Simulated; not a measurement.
## 1T (CdI2-type) TiSe₂ (undistorted form, which takes a superstructure on cooling): properties by level of theory

Reference values: lattice constant a 3.536 Å (measured, temperature not stated, not corrected to a static lattice; as tabulated in Björkman (2014), arXiv:1406.2436); lattice parameter c 5.996 Å (measured, temperature not stated, zero-point anharmonic expansion removed (computed with revB86b-DF2); no thermal correction; as tabulated in Björkman (2014), arXiv:1406.2436).

```
level (code)            lattice constant a (Å)  c axis length (Å)  enthalpy of formation (eV/atom)
----------------------  ----------------------  -----------------  -------------------------------
PBE                             3.539              6.728                           -1.126
PBEsol-D3(BJ)                   3.412              5.695                           -1.135
rVV10                           3.580              6.071                           -1.084
Hartree–Fock                    3.707              8.020                                –
```

Differences from the reference values (errors of the level alone only where the reference is corrected to a static lattice):

```csv
level,lattice constant a (%),lattice parameter c (%)
PBE,+0.08,+12.2
PBEsol-D3(BJ),-3.51,-5.02
rVV10,+1.24,+1.25
Hartree–Fock,+4.84,+34
```

Nearest: lattice constant a, not ranked (reference at room or unstated temperature); lattice parameter c, not ranked (reference at room or unstated temperature).

Caveats: for a layered or molecular solid the relaxed cell lies over 5 % above the published volume, where the minimum can be shallow (PBE, Hartree–Fock); the cell comes from a level without a dispersion term, which matters for the spacing of layers, chains or molecules (PBE, Hartree–Fock). The program's density-functional and Hartree–Fock values are scalar-relativistic unless marked +SOC, with PAW data made under PBE.

Differences are worked out from the printed values.

Static lattice: no zero-point or thermal effects.

The program is a quantum-chemistry and plane-wave code.
